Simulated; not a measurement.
# LiC− (quintet): correlated methods under varied settings

Aim: run LiC− (quintet) at one geometry under a spread of methods and options, and see what each costs and gives.

Method: the settings change from run to run; program: unnamed code, Gaussian basis.

24 further runs of the same task are left out: 10 for a known fault of the program, 2 that didn't finish, 12 set aside as unsound or not needed.

## Step 1: The system

The geometry is a PBE0/def2-TZVPD stationary point (not a proven minimum) of the parent state, kept for this charge and spin.

2 atoms, charge -1, spin multiplicity 5.

Atoms are counted from 1 here; the program's logs count them from 0.

Bond lengths: C1–Li2 2.011 Å.

## Step 2: NEVPT4(SD)(6,5)/def2-mTZVP

Input file in.yaml:

```yaml
crystal:
  periodic: [false, false, false]
  atoms:
    - {symbol: C, position_ang: [0.000000, 0.000000, 0.000000]}
    - {symbol: Li, position_ang: [0.000000, 0.000000, 2.011200]}
basis:
  gaussian: {orbitals: def2-mTZVP}
total_charge: -1
magnetization: {spin_polarized: false, initial_magnetization: 4}
correlation: {method: fic_nevpt4_sd, electrons: outside_noble_gas, active_space: {window: {electrons: 6, orbitals: 5}}}
```

Started as:

```sh
> dft run in.yaml --threads 1 --pin off --events-out ev --progress --plain --max-ram 2393MiB
```

Standard output:

```text
Functional definition: HF
  name "HF"
  cite "Fock, Z. Phys. 61, 126 (1930) doi:10.1007/BF01340294"
  parent pbe
  exchange = exact_x
  correlation = 0
274 factors; integrals over basis functions are off by at most 1.3e-4 eV
mean field evaluation 1: about -1226.8300 eV, gradient 1.5e1 eV
mean field evaluation 2: about -1226.8803 eV, gradient 1.5e1 eV
mean field evaluation 4: about -1229.6554 eV, gradient 3.2e0 eV
mean field evaluation 8: about -1229.7316 eV, gradient 2.6e-1 eV
mean field evaluation 16: about -1229.7333 eV, gradient 9.0e-7 eV
mean field -1229.73333790 eV, -45.1918666247 hartree, gradient 1.3e-6 eV, S^2 6.000000; 0 other end points of the search recorded, 0 dependent functions left out
reference -1229.73333790 eV, -45.1918666247 hartree; 7, 3 occupied and 20, 24 virtual orbitals, 274 factors
state -1229.73333790 eV, -45.1918666247 hartree
state -1229.73333790 eV, -45.1918666247 hartree; corrected -1232.19893852 eV, -45.2824757760 hartree
Total energy: -1232.19893852 eV, -45.2824757760 hartree
```

Wall time 0.33 s (1 thread of Arm Neoverse V2, shared host).

From the report: 3 determinants; active occupations 2.00, 1.00, 1.00, 1.00, 1.00.

## Step 3: CCSD on UHF/cc-pVDZ

Input file in.yaml:

```yaml
crystal:
  periodic: [false, false, false]
  atoms:
    - {symbol: C, position_ang: [0.000000, 0.000000, 0.000000]}
    - {symbol: Li, position_ang: [0.000000, 0.000000, 2.011200]}
basis:
  gaussian: {orbitals: cc-pVDZ}
total_charge: -1
magnetization: {spin_polarized: true, initial_magnetization: 4}
correlation: {method: ccsd, electrons: all}
output: {forces: true}
```

The command is unchanged.

Standard output, cut to the lines that bear on the results:

```text
Functional definition: HF
  name "HF"
  cite "Fock, Z. Phys. 61, 126 (1930) doi:10.1007/BF01340294"
  parent pbe
[...]
263 factors; integrals over basis functions are off by at most 2.8e-4 eV
[...]
mean field -1229.84109980 eV, -45.1958268014 hartree, gradient 1.2e-6 eV, S^2 6.006340; 5 other end points of the search recorded, 0 dependent functions left out
determinant -1229.84109980 eV, -45.1958268014 hartree, with singles and doubles -1232.37497544 eV, -45.2889450137 hartree
determinant -1228.23525372 eV, -45.1368130464 hartree, with singles and doubles -1230.75988674 eV, -45.2295915987 hartree
determinant -1227.29429875 eV, -45.1022335893 hartree, with singles and doubles -1229.96795537 eV, -45.2004886576 hartree
determinant -1226.40173174 eV, -45.0694323564 hartree, with singles and doubles -1228.57246349 eV, -45.1492052769 hartree
reference -1229.84109980 eV, -45.1958268014 hartree; 7, 3 occupied and 21, 25 virtual orbitals, 263 factors
second order -2.04328520 eV of doubles, -0.00000000 eV of singles
cycle   1  -2.53389122 eV  change   -1.6e-5 eV  update   3.7e-4
[...]
cycle   7  -2.53390924 eV  change   -1.3e-6 eV  update   9.4e-7
[...]
Total energy: -1232.37500904 eV, -45.2889462484 hartree
Atom 0 at     0.000000     0.000000     0.000000 Å, force     0.000000    -0.000000    -0.049092 eV/Å
Atom 1 at     0.000000     0.000000     2.011200 Å, force    -0.000000    -0.000000     0.049092 eV/Å
Dipole moment:    -0.000000     0.000000    -1.160011 e Å
```

Run time: 1.1 s. Hardware: 1 thread of Arm Neoverse V2, shared host.

From the report: ⟨S²⟩ of the determinant 6.006 (pure quintet: 6.00); correlation -2.5339 eV; T1 0.016; largest double amplitude 0.03.

## Step 4: CISDT/6-31G

Input file in.yaml:

```yaml
crystal:
  periodic: [false, false, false]
  atoms:
    - {symbol: C, position_ang: [0.000000, 0.000000, 0.000000]}
    - {symbol: Li, position_ang: [0.000000, 0.000000, 2.011200]}
basis:
  gaussian: {orbitals: 6-31G}
total_charge: -1
magnetization: {spin_polarized: false, initial_magnetization: 4}
correlation: {active_space: {ras: {orbitals: [1, 4, 11], electrons: 6, max_holes: 3, max_particles: 3}, fixed_orbitals: true}}
scf: {lower_state_search: off}
```

Launched as before.

Standard output:

```text
Functional definition: HF
  name "HF"
  cite "Fock, Z. Phys. 61, 126 (1930) doi:10.1007/BF01340294"
  parent pbe
  exchange = exact_x
  correlation = 0
these checks for a lower state are left out or cut short: stability, starts, cluster_reference, orbital_swaps, neighbouring_geometries, increment
253 factors; integrals over basis functions are off by at most 7.6e-5 eV
mean field evaluation 1: about -1218.2438 eV, gradient 2.7e1 eV
mean field evaluation 2: about -1218.3063 eV, gradient 2.7e1 eV
mean field evaluation 4: about -1228.8819 eV, gradient 6.1e0 eV
mean field evaluation 8: about -1229.3238 eV, gradient 6.7e-1 eV
mean field evaluation 16: about -1229.3438 eV, gradient 2.1e-6 eV
mean field -1229.34376177 eV, -45.1775499660 hartree, gradient 2.1e-6 eV, S^2 6.000000; 0 other end points of the search recorded, 0 dependent functions left out
reference -1229.34376177 eV, -45.1775499660 hartree; 7, 3 occupied and 11, 15 virtual orbitals, 253 factors
state -1230.63512378 eV, -45.2250066445 hartree
Total energy: -1230.63512378 eV, -45.2250066445 hartree
Checks for a lower state left out: stability, starts, cluster_reference, orbital_swaps, neighbouring_geometries, increment
```

Wall time 0.69 s (1 thread of Arm Neoverse V2, shared host).

From the report: 4,619 determinants.

## Step 5: MP2 on ROHF/6-31++G**

Input file in.yaml:

```yaml
crystal:
  periodic: [false, false, false]
  atoms:
    - {symbol: C, position_ang: [0.000000, 0.000000, 0.000000]}
    - {symbol: Li, position_ang: [0.000000, 0.000000, 2.011200]}
basis:
  gaussian: {orbitals: "6-31++G**", fitting: {mean_field: def2-universal-jkfit}}
total_charge: -1
magnetization: {spin_polarized: false, initial_magnetization: 4}
correlation: {method: mp2, electrons: outside_noble_gas}
scf: {lower_state_search: full}
```

The command is unchanged.

Standard output, cut to the lines that bear on the results:

```text
Functional definition: HF
  name "HF"
  cite "Fock, Z. Phys. 61, 126 (1930) doi:10.1007/BF01340294"
  parent pbe
[...]
126 factors; integrals over basis functions are off by at most 5.2e-1 eV
[...]
mean field -1229.89552554 eV, -45.1978269105 hartree, gradient 2.7e-6 eV, S^2 6.000000; 18 other end points of the search recorded, 0 dependent functions left out
[...]
2 core orbitals not correlated: weight in the atoms' cores, before any rotation towards them, 1.000 or more for the frozen orbitals, at most 0.000 for the correlated occupied ones
reference -1229.89552554 eV, -45.1978269105 hartree; 5, 1 occupied and 31, 35 virtual orbitals, 126 factors
second order -1.99744280 eV of doubles, -0.02336740 eV of singles
Total energy: -1231.91633574 eV, -45.2720903155 hartree
```

Run time: 0.45 s. Hardware: 1 thread of Arm Neoverse V2, shared host.

## Step 6: BCCD on UHF/6-31++G**

Input file in.yaml:

```yaml
crystal:
  periodic: [false, false, false]
  atoms:
    - {symbol: C, position_ang: [0.000000, 0.000000, 0.000000]}
    - {symbol: Li, position_ang: [0.000000, 0.000000, 2.011200]}
basis:
  gaussian: {orbitals: "6-31++G**"}
total_charge: -1
magnetization: {spin_polarized: true, initial_magnetization: 4}
correlation: {method: bccd, electrons: valence}
```

Launched as before.

Standard output, cut to the lines that bear on the results:

```text
Functional definition: HF
  name "HF"
  cite "Fock, Z. Phys. 61, 126 (1930) doi:10.1007/BF01340294"
  parent pbe
[...]
350 factors; integrals over basis functions are off by at most 3.9e-4 eV
[...]
mean field -1229.93920185 eV, -45.1994319853 hartree, gradient 2.4e-6 eV, S^2 6.006159; 13 other end points of the search recorded, 0 dependent functions left out
determinant -1229.93920185 eV, -45.1994319853 hartree, with singles and doubles -1232.36107267 eV, -45.2884340963 hartree
determinant -1229.07330068 eV, -45.1676107043 hartree, with singles and doubles -1231.45894841 eV, -45.2552816412 hartree
determinant -1228.87071733 eV, -45.1601659035 hartree, with singles and doubles -1231.33032266 eV, -45.2505547321 hartree
determinant -1228.61770787 eV, -45.1508679774 hartree, with singles and doubles -1231.06379036 eV, -45.2407598509 hartree
determinant -1227.61576663 eV, -45.1140473158 hartree, with singles and doubles -1230.08663650 eV, -45.2048501087 hartree
determinant -1226.88235802 eV, -45.0870950467 hartree, with singles and doubles -1229.00018946 eV, -45.1649239165 hartree
determinant -1226.76991278 eV, -45.0829627601 hartree, with singles and doubles -1228.92466187 eV, -45.1621483286 hartree
determinant -1226.67284186 eV, -45.0793954697 hartree, with singles and doubles -1228.62955439 eV, -45.1513033287 hartree
1 core orbitals not correlated: weight in the atoms' cores, before any rotation towards them, 1.000 or more for the frozen orbitals, at most 0.000 for the correlated occupied ones
reference -1229.93920185 eV, -45.1994319853 hartree; 6, 2 occupied and 31, 35 virtual orbitals, 350 factors
second order -2.01353567 eV of doubles, -0.00000000 eV of singles
cycle   1  -2.43921318 eV  change   -1.9e-1 eV  update   1.7e-2
[...]
cycle  10  -2.45295105 eV  change   -7.3e-7 eV  update   9.4e-6
Total energy: -1232.39215290 eV, -45.2895762737 hartree
```

It took 1.6 s on 1 thread of Arm Neoverse V2, shared host.

From the report: ⟨S²⟩ of the determinant 6.006 (pure quintet: 6.00); correlation -2.4530 eV; largest double amplitude 0.02.

## Step 7: NEVPT2(4,9)/cc-pVDZ

Input file in.yaml:

```yaml
crystal:
  periodic: [false, false, false]
  atoms:
    - {symbol: C, position_ang: [0.000000, 0.000000, 0.000000]}
    - {symbol: Li, position_ang: [0.000000, 0.000000, 2.011200]}
basis:
  gaussian: {orbitals: cc-pVDZ, fitting: {mean_field: def2-universal-jkfit}}
total_charge: -1
magnetization: {spin_polarized: false, initial_magnetization: 4}
correlation: {method: sc_nevpt2, electrons: outside_noble_gas, active_space: {window: {electrons: 4, orbitals: 9}}}
accuracy: high
```

Launched as before.

Standard output, cut to the lines that bear on the results:

```text
Functional definition: HF
  name "HF"
  cite "Fock, Z. Phys. 61, 126 (1930) doi:10.1007/BF01340294"
  parent pbe
[...]
126 factors; integrals over basis functions are off by at most 2.2e-1 eV
[...]
mean field -1229.79626647 eV, -45.1941792071 hartree, gradient 2.1e-8 eV, S^2 6.000000; 10 other end points of the search recorded, 0 dependent functions left out
reference -1229.79626647 eV, -45.1941792071 hartree; 7, 3 occupied and 21, 25 virtual orbitals, 126 factors
state -1230.24793777 eV, -45.2107778210 hartree
state -1230.24793777 eV, -45.2107778210 hartree; corrected -1231.93191671 eV, -45.2726629055 hartree
Total energy: -1231.93191671 eV, -45.2726629055 hartree
```

It took 1.4 s on 1 thread of Arm Neoverse V2, shared host.

From the report: 66 determinants; active occupations 1.00, 0.99, 0.99, 0.99, 0.01, 0.01, 0.01, 0.00, 0.00.

## Step 8: HF/x2c-TZVPPall

Input file in.yaml:

```yaml
crystal:
  periodic: [false, false, false]
  atoms:
    - {symbol: C, position_ang: [0.000000, 0.000000, 0.000000]}
    - {symbol: Li, position_ang: [0.000000, 0.000000, 2.011200]}
basis:
  gaussian: {orbitals: x2c-TZVPPall}
total_charge: -1
magnetization: {spin_polarized: false, initial_magnetization: 4}
hamiltonian: {xc: hf}
output: {orbitals: {seedname: orbitals}}
```

Same command.

Standard output:

```text
Functional definition: HF
  name "HF"
  cite "Fock, Z. Phys. 61, 126 (1930) doi:10.1007/BF01340294"
  parent pbe
  exchange = exact_x
  correlation = 0
394 factors; their error is unknown
mean field evaluation 1: about -1225.9066 eV, gradient 1.9e1 eV
mean field evaluation 2: about -1229.3841 eV, gradient 1.5e1 eV
mean field evaluation 4: about -1230.3597 eV, gradient 1.4e0 eV
mean field evaluation 8: about -1230.3806 eV, gradient 1.0e-1 eV
mean field evaluation 16: about -1224.0122 eV, gradient 1.8e1 eV
mean field -1230.39435286 eV, -45.2161584763 hartree, gradient 2.4e-5 eV, S^2 6.000000; 0 other end points of the search recorded, 0 dependent functions left out
reference -1230.39435286 eV, -45.2161584763 hartree; 7, 3 occupied and 43, 47 virtual orbitals, 394 factors
Total energy: -1230.39435286 eV, -45.2161584763 hartree
Relativity: scalar
```

Run time: 0.12 s. Hardware: 1 thread of Arm Neoverse V2, shared host.

## Step 9: CCSD/aug-cc-pVDZ

Input file in.yaml:

```yaml
crystal:
  periodic: [false, false, false]
  atoms:
    - {symbol: C, position_ang: [0.000000, 0.000000, 0.000000]}
    - {symbol: Li, position_ang: [0.000000, 0.000000, 2.011200]}
basis:
  gaussian: {orbitals: aug-cc-pVDZ}
total_charge: -1
magnetization: {spin_polarized: false, initial_magnetization: 4}
hamiltonian: {xc: {name: B3LYP}}
correlation: {method: ccsd, electrons: outside_noble_gas}
```

Same command.

Standard output, cut to the lines that bear on the results:

```text
Functional definition: B3LYP
  name "B3LYP"
  cite "Stephens, Devlin, Chabalowski & Frisch, J. Phys. Chem. 98, 11623 (1994) doi:10.1021/j100096a001"
  cite "Becke, Phys. Rev. A 38, 3098 (1988) doi:10.1103/PhysRevA.38.3098"
  cite "Lee, Yang & Parr, Phys. Rev. B 37, 785 (1988) doi:10.1103/PhysRevB.37.785"
  cite "Vosko, Wilk & Nusair, Can. J. Phys. 58, 1200 (1980) doi:10.1139/p80-159"
[...]
438 factors; integrals over basis functions are off by at most 4.3e-4 eV
[...]
mean field -1236.99345673 eV, -45.4586710705 hartree, gradient 5.3e-6 eV, S^2 6.000000; 12 other end points of the search recorded, 0 dependent functions left out
[...]
2 core orbitals not correlated: weight in the atoms' cores, before any rotation towards them, 1.000 or more for the frozen orbitals, at most 0.000 for the correlated occupied ones
reference -1229.89226518 eV, -45.1977070943 hartree; 5, 1 occupied and 39, 43 virtual orbitals, 438 factors
second order -2.21352331 eV of doubles, -0.09905327 eV of singles
cycle   1  -2.68683140 eV  change   -3.7e-1 eV  update   4.9e-2
[...]
cycle  11  -2.81069952 eV  change    2.0e-6 eV  update   6.8e-6
Total energy: -1232.70296470 eV, -45.3009983966 hartree
```

It took 9 s on 1 thread of Arm Neoverse V2, shared host.

From the report: correlation -2.8107 eV; T1 0.027; largest double amplitude 0.02. The orbitals are Kohn-Sham ones, so correlation energy and T1 don't compare with those on Hartree-Fock orbitals.

## Step 10: CCSDT/6-31++G**

Input file in.yaml:

```yaml
crystal:
  periodic: [false, false, false]
  atoms:
    - {symbol: C, position_ang: [0.000000, 0.000000, 0.000000]}
    - {symbol: Li, position_ang: [0.000000, 0.000000, 2.011200]}
basis:
  gaussian: {orbitals: "6-31++G**"}
total_charge: -1
magnetization: {spin_polarized: true, initial_magnetization: 4}
hamiltonian: {xc: {name: r2SCAN}}
correlation: {method: ccsdt, electrons: outside_noble_gas, diis_vectors: 1}
```

Same command.

Standard output, cut to the lines that bear on the results:

```text
Functional definition: r2SCAN
  name "r2SCAN"
  cite "Furness, Kaplan, Ning, Perdew & Sun, J. Phys. Chem. Lett. 11, 8208 (2020) doi:10.1021/acs.jpclett.0c02405"
  cite "Furness, Kaplan, Ning, Perdew & Sun, J. Phys. Chem. Lett. 11, 9248 (2020) doi:10.1021/acs.jpclett.0c03077"
  parent r2scan
[...]
598 factors; integrals over basis functions are off by at most 1.4e-7 eV
[...]
mean field -1236.01601679 eV, -45.4227508153 hartree, gradient 7.5e-6 eV, S^2 6.004402; 8 other end points of the search recorded, 0 dependent functions left out
2 core orbitals not correlated: weight in the atoms' cores, before any rotation towards them, 1.000 or more for the frozen orbitals, at most 0.000 for the correlated occupied ones
reference -1229.81339343 eV, -45.1948086113 hartree; 5, 1 occupied and 31, 35 virtual orbitals, 598 factors
second order -2.08039753 eV of doubles, -0.06026081 eV of singles
cycle   1  -2.42471353 eV  change   -2.8e-1 eV  update   4.8e-2
[...]
cycle  39  -2.61064846 eV  change   -6.3e-8 eV  update   5.9e-7
Total energy: -1232.42404189 eV, -45.2907481725 hartree
```

Wall time 12 s (1 thread of Arm Neoverse V2, shared host).

From the report: ⟨S²⟩ of the determinant 6.004 (pure quintet: 6.00); correlation -2.6106 eV; T1 0.017; largest double amplitude 0.03. The orbitals are Kohn-Sham ones, so correlation energy and T1 don't compare with those on Hartree-Fock orbitals.

## Step 11: All runs side by side

Where basis and cores are those of an earlier FCI/6-31++G** run (-1232.4503 eV), and the state is the same kind, the miss against it is given.

```
                               level         correlated  functions  energy (eV)  from FCI (meV)    time
          NEVPT4(SD)(6,5)/def2-mTZVP  outside noble gas         27   -1232.1989                  0.33 s
                 CCSD on UHF/cc-pVDZ                all         28   -1232.3750                   1.1 s
                         CISDT/6-31G  outside noble gas         18   -1230.6351                  0.69 s
               MP2 on ROHF/6-31++G**  outside noble gas         38   -1231.9163           534.0  0.45 s
               BCCD on UHF/6-31++G**            valence         38   -1232.3922                   1.6 s
                 NEVPT2(4,9)/cc-pVDZ  outside noble gas         28   -1231.9319                   1.4 s
                     HF/x2c-TZVPPall                            50   -1230.3944                  0.12 s
CCSD/aug-cc-pVDZ (on B3LYP orbitals)  outside noble gas         46   -1232.7030                     9 s
CCSDT/6-31++G** (on r2SCAN orbitals)  outside noble gas         38   -1232.4240            26.3    12 s
```

## Step 12: What came out

| quantity | value |
| --- | --- |
| runs | 9 |
| quickest | HF/x2c-TZVPPall, 0.12 s |
| slowest | CCSDT/6-31++G** (on r2SCAN orbitals), 12 s |

Total energies in different bases, with other cores or another treatment of relativity can't be set against each other. CCSDT/6-31++G** (on r2SCAN orbitals) took 100 times as long as HF/x2c-TZVPPall; the jobs differ in more than the method. Among the correlated runs with a miss given, it spans +26 to +534 meV. Cores frozen from Kohn-Sham orbitals shift the total energy.
